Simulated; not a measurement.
## Lattice thermal conductivity of KCl (rock salt, Fm-3m)

Method: a three-phonon Boltzmann calculation with natural isotopes; r2SCAN functional, plane-wave PAW; third-order constants from a 54-atom supercell out to 6.7 Å, harmonic mesh 6×6×6, k mesh 6×6×6, scattering mesh 15×15×15. Unless called populations, κ holds the coherence term between modes besides the Boltzmann populations.

| T (K) | κ (W/m/K) | κ, relaxation time | coherences (mean) |
|---|---|---|---|
| 100 | 29 | 21 | 0.057 |
| 150 | 21 | 15 | 0.072 |
| 200 | 16 | 11 | 0.081 |
| 250 | 13 | 9.2 | 0.087 |
| 300 | 11 | 7.8 | 0.092 |
| 400 | 8.7 | 5.9 | 0.10 |
| 500 | 7.0 | 4.8 | 0.11 |
| 600 | 5.9 | 4.1 | 0.12 |
| 800 | 4.6 | 3.1 | 0.13 |

- highest phonon frequency: 6.3 THz
- exponent n of κ ∝ T⁻ⁿ above 300 K: 0.92

Computed at 300 K against measurement: lattice thermal conductivity 11.2 computed, 7.10 measured W/(m K) (+58 %; Cormac Toher, Corey Oses, Jose J. Plata et al., Physical Review Materials (2017), arXiv:1611.05714).  

The result is for a perfect infinite crystal and omits four-phonon processes.

Whether this phase is the stable one at each condition was not tested.

The PAW data sets were generated under PBE and serve the other functionals too.
